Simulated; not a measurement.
**LiH2+ (singlet): one geometry, many settings at scale of all distances = 1.000**

What do other methods and options give for LiH2+ (singlet) at this geometry, and how long do they take?

Computed with an electronic-structure code, Gaussian basis. Level: the settings change from run to run.

22 further runs of the same task are left out: 19 that didn't finish, 3 set aside as unsound or not needed. Runs told in other sessions of the task aren't counted.

**1. The system**

The geometry derives from a PBE0/def2-TZVP stationary point (not a proven minimum). All distances are scaled together.

3 atoms, charge 1, spin multiplicity 1.

Atoms are counted from 1 here; the program's logs count them from 0.

Bond lengths: Li1–H2 1.990 Å, Li1–H3 1.990 Å, H2–H3 0.754 Å. Angles: H2–Li1–H3 21.8°, Li1–H2–H3 79.1°, Li1–H3–H2 79.1°.

**2. NEVPT2(2,4)/6-31++G****

Contents of in.yaml:

```yaml
crystal:
  periodic: [false, false, false]
  atoms:
    - {symbol: Li, position_ang: [0.000000, 0.000000, -0.439732]}
    - {symbol: H, position_ang: [0.000000, 0.377117, 1.514067]}
    - {symbol: H, position_ang: [0.000000, -0.377117, 1.514067]}
basis:
  gaussian: {orbitals: "6-31++G**"}
total_charge: 1
correlation: {method: sc_nevpt2, electrons: valence, active_space: {window: {electrons: 2, orbitals: 4}}}
scf: {lower_state_search: off}
```

Run with:

```console
$ dft run in.yaml --threads 1 --pin off --events-out ev --progress --plain --max-ram 2393MiB
```

Standard output:

```text
Functional definition: HF
  name "HF"
  cite "Fock, Z. Phys. 61, 126 (1930) doi:10.1007/BF01340294"
  parent pbe
  exchange = exact_x
  correlation = 0
these checks for a lower state are left out or cut short: stability, starts, cluster_reference, orbital_swaps, neighbouring_geometries, increment
295 factors; integrals over basis functions are off by at most 9.0e-4 eV
mean field evaluation 1: about -227.7454 eV, gradient 4.6e0 eV
mean field evaluation 2: about -227.7493 eV, gradient 4.7e0 eV
mean field evaluation 4: about -227.8385 eV, gradient 7.0e-2 eV
mean field evaluation 8: about -227.8385 eV, gradient 1.1e-6 eV
mean field -227.83847668 eV, -8.3729095834 hartree, gradient 4.0e-6 eV, S^2 0.000000; 0 other end points of the search recorded, 0 dependent functions left out
reference -227.83847668 eV, -8.3729095834 hartree; 2, 2 occupied and 29, 29 virtual orbitals, 295 factors
state -228.64928944 eV, -8.4027064028 hartree
state -228.64928944 eV, -8.4027064028 hartree; corrected -228.76578223 eV, -8.4069874341 hartree
Total energy: -228.76578223 eV, -8.4069874341 hartree
Checks for a lower state left out: stability, starts, cluster_reference, orbital_swaps, neighbouring_geometries, increment
```

It took 0.24 s on 1 thread of Intel Xeon at 2.60GHz, shared host.

From the report: 10 determinants; active occupations 1.97, 0.02, 0.01, 0.00.

**3. MRCISD+Q(relaxed)(2,2)/cc-pVDZ**

Contents of in.yaml:

```yaml
crystal:
  periodic: [false, false, false]
  atoms:
    - {symbol: Li, position_ang: [0.000000, 0.000000, -0.439732]}
    - {symbol: H, position_ang: [0.000000, 0.377117, 1.514067]}
    - {symbol: H, position_ang: [0.000000, -0.377117, 1.514067]}
basis:
  gaussian: {orbitals: cc-pVDZ}
total_charge: 1
correlation: {method: fic_mrcisd_q_relaxed, electrons: outside_noble_gas, active_space: {window: {electrons: 2, orbitals: 2}}}
scf: {lower_state_search: full}
```

Launched as before.

Standard output, cut to the lines that bear on the results:

```text
Functional definition: HF
  name "HF"
  cite "Fock, Z. Phys. 61, 126 (1930) doi:10.1007/BF01340294"
  parent pbe
[...]
214 factors; integrals over basis functions are off by at most 1.5e-3 eV
[...]
mean field -227.84831695 eV, -8.3732712069 hartree, gradient 1.0e-6 eV, S^2 0.000000; 0 other end points of the search recorded, 0 dependent functions left out
reference -227.84831695 eV, -8.3732712069 hartree; 2, 2 occupied and 22, 22 virtual orbitals, 214 factors
state -228.34331126 eV, -8.3914619120 hartree
contracted CI cycle   1: correlation 0.00000000 eV, 0.0000000000 hartree, residual 5.88e0 eV
contracted CI cycle   2: correlation -0.45208314 eV, -0.0166137491 hartree, residual 9.72e-1 eV
contracted CI cycle   3: correlation -0.46141575 eV, -0.0169567161 hartree, residual 4.14e-1 eV
contracted CI cycle   4: correlation -0.46405934 eV, -0.0170538664 hartree, residual 7.62e-2 eV
contracted CI cycle   5: correlation -0.46414664 eV, -0.0170570744 hartree, residual 1.48e-2 eV
contracted CI cycle   6: correlation -0.46414939 eV, -0.0170571755 hartree, residual 2.83e-3 eV
contracted CI cycle   7: correlation -0.46414950 eV, -0.0170571796 hartree, residual 5.26e-4 eV
state -228.34331126 eV, -8.3914619120 hartree; corrected -228.81090199 eV, -8.4086455544 hartree
Total energy: -228.81090199 eV, -8.4086455544 hartree
```

Run time: 0.21 s. Hardware: 1 thread of Intel Xeon at 2.60GHz, shared host.

From the report: 2 determinants; active occupations 1.98, 0.02.

**4. CISDTQ/STO-3G**

Contents of in.yaml:

```yaml
crystal:
  periodic: [false, false, false]
  atoms:
    - {symbol: Li, position_ang: [0.000000, 0.000000, -0.439732]}
    - {symbol: H, position_ang: [0.000000, 0.377117, 1.514067]}
    - {symbol: H, position_ang: [0.000000, -0.377117, 1.514067]}
basis:
  gaussian: {orbitals: STO-3G}
total_charge: 1
correlation: {active_space: {ras: {orbitals: [2, 0, 5], electrons: 4, max_holes: 4, max_particles: 4}, fixed_orbitals: true}}
output: {forces: true}
```

Launched as before.

Standard output, cut to the lines that bear on the results:

```text
Functional definition: HF
  name "HF"
  cite "Fock, Z. Phys. 61, 126 (1930) doi:10.1007/BF01340294"
  parent pbe
[...]
79 factors; integrals over basis functions are off by at most 1.5e-3 eV
[...]
mean field -224.72379115 eV, -8.2584470015 hartree, gradient 3.6e-6 eV, S^2 0.000000; 0 other end points of the search recorded, 0 dependent functions left out
reference -224.72379115 eV, -8.2584470015 hartree; 2, 2 occupied and 5, 5 virtual orbitals, 79 factors
state -225.30153623 eV, -8.2796787417 hartree
[...]
Total energy: -225.30153623 eV, -8.2796787417 hartree
Atom 0 at     0.000000     0.000000    -0.439732 Å, force    -0.000000    -0.000000    -0.334318 eV/Å
Atom 1 at     0.000000     0.377117     1.514067 Å, force     0.000000     0.476962     0.167159 eV/Å
Atom 2 at     0.000000    -0.377117     1.514067 Å, force     0.000000    -0.476962     0.167159 eV/Å
Dipole moment:     0.000000     0.000000    -0.703515 e Å
```

Run time: 0.06 s. Hardware: 1 thread of Intel Xeon at 2.60GHz, shared host.

From the report: 133 determinants.

**5. CCSD on UHF/6-31G**

Contents of in.yaml:

```yaml
crystal:
  periodic: [false, false, false]
  atoms:
    - {symbol: Li, position_ang: [0.000000, 0.000000, -0.439732]}
    - {symbol: H, position_ang: [0.000000, 0.377117, 1.514067]}
    - {symbol: H, position_ang: [0.000000, -0.377117, 1.514067]}
basis:
  gaussian: {orbitals: 6-31G}
total_charge: 1
magnetization: {spin_polarized: true, initial_magnetization: 0}
correlation: {method: ccsd, electrons: valence}
output: {forces: true}
```

Launched as before.

Standard output, cut to the lines that bear on the results:

```text
Functional definition: HF
  name "HF"
  cite "Fock, Z. Phys. 61, 126 (1930) doi:10.1007/BF01340294"
  parent pbe
[...]
190 factors; integrals over basis functions are off by at most 1.1e-3 eV
[...]
mean field -227.60522669 eV, -8.3643378046 hartree, gradient 2.4e-6 eV, S^2 0.000000; 0 other end points of the search recorded, 0 dependent functions left out
reference -227.60522669 eV, -8.3643378046 hartree; 2, 2 occupied and 11, 11 virtual orbitals, 190 factors
second order -0.49073496 eV of doubles, -0.00000000 eV of singles
cycle   1  -0.62857059 eV  change   -1.4e-1 eV  update   2.7e-2
[...]
cycle   7  -0.69468553 eV  change   -1.8e-6 eV  update   1.6e-6
[...]
Total energy: -228.29991222 eV, -8.3898670269 hartree
Atom 0 at     0.000000     0.000000    -0.439732 Å, force    -0.000000     0.000000    -0.401256 eV/Å
Atom 1 at     0.000000     0.377117     1.514067 Å, force    -0.000000    -0.135931     0.200628 eV/Å
Atom 2 at     0.000000    -0.377117     1.514067 Å, force    -0.000000     0.135931     0.200628 eV/Å
Dipole moment:    -0.000000    -0.000000    -0.697313 e Å
```

It took 0.21 s on 1 thread of Intel Xeon at 2.60GHz, shared host.

From the report: ⟨S²⟩ of the determinant 0.000 (pure singlet: 0.00); correlation -0.6947 eV; T1 0.003; largest double amplitude 0.05.

**6. MRCISD+Q(relaxed)(2,8)/cc-pVDZ**

Contents of in.yaml:

```yaml
crystal:
  periodic: [false, false, false]
  atoms:
    - {symbol: Li, position_ang: [0.000000, 0.000000, -0.439732]}
    - {symbol: H, position_ang: [0.000000, 0.377117, 1.514067]}
    - {symbol: H, position_ang: [0.000000, -0.377117, 1.514067]}
basis:
  gaussian: {orbitals: cc-pVDZ, fitting: {mean_field: def2-universal-jkfit}}
total_charge: 1
correlation: {method: fic_mrcisd_q_relaxed, electrons: outside_noble_gas, active_space: {window: {electrons: 2, orbitals: 8}}}
scf: {lower_state_search: light}
```

Launched as before.

Standard output, cut to the lines that bear on the results:

```text
Functional definition: HF
  name "HF"
  cite "Fock, Z. Phys. 61, 126 (1930) doi:10.1007/BF01340294"
  parent pbe
[...]
87 factors; integrals over basis functions are off by at most 3.4e-1 eV
[...]
mean field -227.84883067 eV, -8.3732900856 hartree, gradient 1.3e-6 eV, S^2 0.000000; 0 other end points of the search recorded, 0 dependent functions left out
reference -227.84883067 eV, -8.3732900856 hartree; 2, 2 occupied and 22, 22 virtual orbitals, 87 factors
state -228.79449346 eV, -8.4080425523 hartree
contracted CI cycle   1: correlation 0.00000000 eV, 0.0000000000 hartree, residual 1.17e0 eV
contracted CI cycle   2: correlation -0.01066669 eV, -0.0003919936 hartree, residual 1.78e-1 eV
contracted CI cycle   3: correlation -0.01097001 eV, -0.0004031405 hartree, residual 7.72e-2 eV
contracted CI cycle   4: correlation -0.01106969 eV, -0.0004068035 hartree, residual 2.39e-2 eV
contracted CI cycle   5: correlation -0.01107671 eV, -0.0004070615 hartree, residual 6.64e-3 eV
contracted CI cycle   6: correlation -0.01107735 eV, -0.0004070850 hartree, residual 1.51e-3 eV
contracted CI cycle   7: correlation -0.01107738 eV, -0.0004070862 hartree, residual 3.84e-4 eV
state -228.79449346 eV, -8.4080425523 hartree; corrected -228.80557217 eV, -8.4084496874 hartree
Total energy: -228.80557217 eV, -8.4084496874 hartree
```

Wall time 1.6 s (1 thread of Intel Xeon at 2.60GHz, shared host).

From the report: 22 determinants; active occupations 1.97, 0.02, 0.01, 0.00, 0.00, 0.00, 0.00, 0.00.

**7. HF/6-31G***

Contents of in.yaml:

```yaml
crystal:
  periodic: [false, false, false]
  atoms:
    - {symbol: Li, position_ang: [0.000000, 0.000000, -0.439732]}
    - {symbol: H, position_ang: [0.000000, 0.377117, 1.514067]}
    - {symbol: H, position_ang: [0.000000, -0.377117, 1.514067]}
basis:
  gaussian: {orbitals: "6-31G*"}
total_charge: 1
magnetization: {spin_polarized: true, initial_magnetization: 0}
hamiltonian: {xc: hf}
accuracy: high
output: {orbitals: {seedname: orbitals}}
```

Launched as before.

Standard output:

```text
Functional definition: HF
  name "HF"
  cite "Fock, Z. Phys. 61, 126 (1930) doi:10.1007/BF01340294"
  parent pbe
  exchange = exact_x
  correlation = 0
346 factors; integrals over basis functions are off by at most 2.1e-9 eV
mean field evaluation 1: about -227.6370 eV, gradient 2.1e0 eV
mean field evaluation 2: about -227.6398 eV, gradient 2.1e0 eV
mean field evaluation 4: about -227.6822 eV, gradient 3.0e-2 eV
mean field evaluation 8: about -227.6821 eV, gradient 2.6e-8 eV
mean field -227.68210478 eV, -8.3671630220 hartree, gradient 3.2e-8 eV, S^2 0.000000; 0 other end points of the search recorded, 0 dependent functions left out
reference -227.68210478 eV, -8.3671630220 hartree; 2, 2 occupied and 17, 17 virtual orbitals, 346 factors
Total energy: -227.68210478 eV, -8.3671630220 hartree
```

Wall time 0.12 s (1 thread of Intel Xeon at 2.60GHz, shared host).

From the report: ⟨S²⟩ of the determinant 0.000 (pure singlet: 0.00).

**8. BCCD/cc-pVTZ**

Contents of in.yaml:

```yaml
crystal:
  periodic: [false, false, false]
  atoms:
    - {symbol: Li, position_ang: [0.000000, 0.000000, -0.439732]}
    - {symbol: H, position_ang: [0.000000, 0.377117, 1.514067]}
    - {symbol: H, position_ang: [0.000000, -0.377117, 1.514067]}
basis:
  gaussian: {orbitals: cc-pVTZ}
total_charge: 1
magnetization: {spin_polarized: false}
hamiltonian: {xc: {name: r2SCAN}}
correlation: {method: bccd, electrons: outside_noble_gas}
output: {forces: true}
```

Same command.

Standard output, cut to the lines that bear on the results:

```text
Functional definition: r2SCAN
  name "r2SCAN"
  cite "Furness, Kaplan, Ning, Perdew & Sun, J. Phys. Chem. Lett. 11, 8208 (2020) doi:10.1021/acs.jpclett.0c02405"
  cite "Furness, Kaplan, Ning, Perdew & Sun, J. Phys. Chem. Lett. 11, 9248 (2020) doi:10.1021/acs.jpclett.0c03077"
  parent r2scan
[...]
309 factors; integrals over basis functions are off by at most 1.7e-3 eV
[...]
mean field -230.23835726 eV, -8.4611035682 hartree, gradient 5.0e-6 eV, S^2 0.000000; 0 other end points of the search recorded, 0 dependent functions left out
1 core orbitals not correlated: weight in the atoms' cores, before any rotation towards them, 1.000 or more for the frozen orbitals, at most 0.000 for the correlated occupied ones
reference -227.97176082 eV, -8.3778076853 hartree; 1, 1 occupied and 56, 56 virtual orbitals, 309 factors
second order -0.87093220 eV of doubles, -0.00962877 eV of singles
cycle   1  -1.02073844 eV  change   -1.4e-1 eV  update   2.5e-2
[...]
cycle   7  -1.08462805 eV  change   -1.2e-6 eV  update   2.4e-6
[...]
Total energy: -229.05638887 eV, -8.4176670311 hartree
Atom 0 at     0.000000     0.000000    -0.439732 Å, force    -0.000000     0.000000    -0.100478 eV/Å
Atom 1 at     0.000000     0.377117     1.514067 Å, force     0.000000    -0.106404     0.050239 eV/Å
Atom 2 at     0.000000    -0.377117     1.514067 Å, force     0.000000     0.106404     0.050239 eV/Å
Dipole moment:    -0.000000     0.000000    -0.638942 e Å
```

Wall time 2.4 s (1 thread of Intel Xeon at 2.60GHz, shared host).

From the report: correlation -1.0846 eV; largest double amplitude 0.02.

**9. CISD/pcseg-2**

Contents of in.yaml:

```yaml
crystal:
  periodic: [false, false, false]
  atoms:
    - {symbol: Li, position_ang: [0.000000, 0.000000, -0.439732]}
    - {symbol: H, position_ang: [0.000000, 0.377117, 1.514067]}
    - {symbol: H, position_ang: [0.000000, -0.377117, 1.514067]}
basis:
  gaussian: {orbitals: pcseg-2}
total_charge: 1
correlation: {active_space: {ras: {orbitals: [1, 0, 41], electrons: 2, max_holes: 2, max_particles: 2}, fixed_orbitals: true}}
```

Launched as before.

Standard output:

```text
Functional definition: HF
  name "HF"
  cite "Fock, Z. Phys. 61, 126 (1930) doi:10.1007/BF01340294"
  parent pbe
  exchange = exact_x
  correlation = 0
303 factors; integrals over basis functions are off by at most 1.5e-3 eV
mean field evaluation 1: about -227.8589 eV, gradient 5.1e0 eV
mean field evaluation 2: about -227.8578 eV, gradient 5.0e0 eV
mean field evaluation 4: about -227.9460 eV, gradient 9.2e-2 eV
mean field evaluation 8: about -227.9459 eV, gradient 2.3e-6 eV
mean field -227.94589435 eV, -8.3768571101 hartree, gradient 2.5e-6 eV, S^2 0.000000; 0 other end points of the search recorded, 0 dependent functions left out
reference -227.94589435 eV, -8.3768571101 hartree; 2, 2 occupied and 41, 41 virtual orbitals, 303 factors
state -229.01795046 eV, -8.4162544454 hartree
Total energy: -229.01795046 eV, -8.4162544454 hartree
```

Wall time 0.3 s (1 thread of Intel Xeon at 2.60GHz, shared host).

From the report: 532 determinants.

**10. BCCD(T) on UHF/cc-pVTZ-DK**

Contents of in.yaml:

```yaml
crystal:
  periodic: [false, false, false]
  atoms:
    - {symbol: Li, position_ang: [0.000000, 0.000000, -0.439732]}
    - {symbol: H, position_ang: [0.000000, 0.377117, 1.514067]}
    - {symbol: H, position_ang: [0.000000, -0.377117, 1.514067]}
basis:
  gaussian: {orbitals: cc-pVTZ-DK}
total_charge: 1
magnetization: {spin_polarized: true, initial_magnetization: 0}
correlation: {method: bccd_t, electrons: outside_noble_gas}
accuracy: high
```

The command is unchanged.

Standard output, cut to the lines that bear on the results:

```text
Functional definition: HF
  name "HF"
  cite "Fock, Z. Phys. 61, 126 (1930) doi:10.1007/BF01340294"
  parent pbe
[...]
836 factors; integrals over basis functions are off by at most 2.7e-9 eV
[...]
mean field -228.00610599 eV, -8.3790698471 hartree, gradient 8.7e-9 eV, S^2 0.000000; 0 other end points of the search recorded, 0 dependent functions left out
1 core orbitals not correlated: weight in the atoms' cores, before any rotation towards them, 1.000 or more for the frozen orbitals, at most 0.000 for the correlated occupied ones
reference -228.00610599 eV, -8.3790698471 hartree; 1, 1 occupied and 56, 56 virtual orbitals, 836 factors
second order -0.86399701 eV of doubles, -0.00000000 eV of singles
cycle   1  -1.00867605 eV  change   -1.4e-1 eV  update   2.6e-2
[...]
cycle  16  -1.07368787 eV  change  -4.4e-11 eV  update  1.3e-10
perturbative correction 0.00000000 eV, 0.0000000000 hartree
Total energy: -229.07979387 eV, -8.4185271487 hartree
Relativity: scalar
```

It took 2.1 s on 1 thread of Intel Xeon at 2.60GHz, shared host; peak memory 0.32 GiB.

From the report: ⟨S²⟩ of the determinant 0.000 (pure singlet: 0.00); correlation -1.0737 eV; largest double amplitude 0.03.

**11. All runs side by side**

```csv
level,correlated,functions,energy (eV),time
"NEVPT2(2,4)/6-31++G**",valence,31,-228.7658,0.24 s
"MRCISD+Q(relaxed)(2,2)/cc-pVDZ",outside noble gas,24,-228.8109,0.21 s
CISDTQ/STO-3G,all,7,-225.3015,0.06 s
CCSD on UHF/6-31G,valence,13,-228.2999,0.21 s
"MRCISD+Q(relaxed)(2,8)/cc-pVDZ",outside noble gas,24,-228.8056,1.6 s
HF/6-31G*,,19,-227.6821,0.12 s
BCCD/cc-pVTZ (on r2SCAN orbitals),outside noble gas,58,-229.0564,2.4 s
CISD/pcseg-2,outside noble gas,43,-229.0180,0.3 s
BCCD(T) on UHF/cc-pVTZ-DK,outside noble gas,58,-229.0798,2.1 s
```

**12. Summary of results**

| quantity | value |
| --- | --- |
| runs | 9 |
| quickest | CISDTQ/STO-3G, 0.06 s |
| slowest | BCCD/cc-pVTZ (on r2SCAN orbitals), 2.4 s |

**Reading.** Total energies in different bases, with other cores or another treatment of relativity can't be set against each other. BCCD/cc-pVTZ (on r2SCAN orbitals) took 40 times as long as CISDTQ/STO-3G; the jobs differ in more than the method.
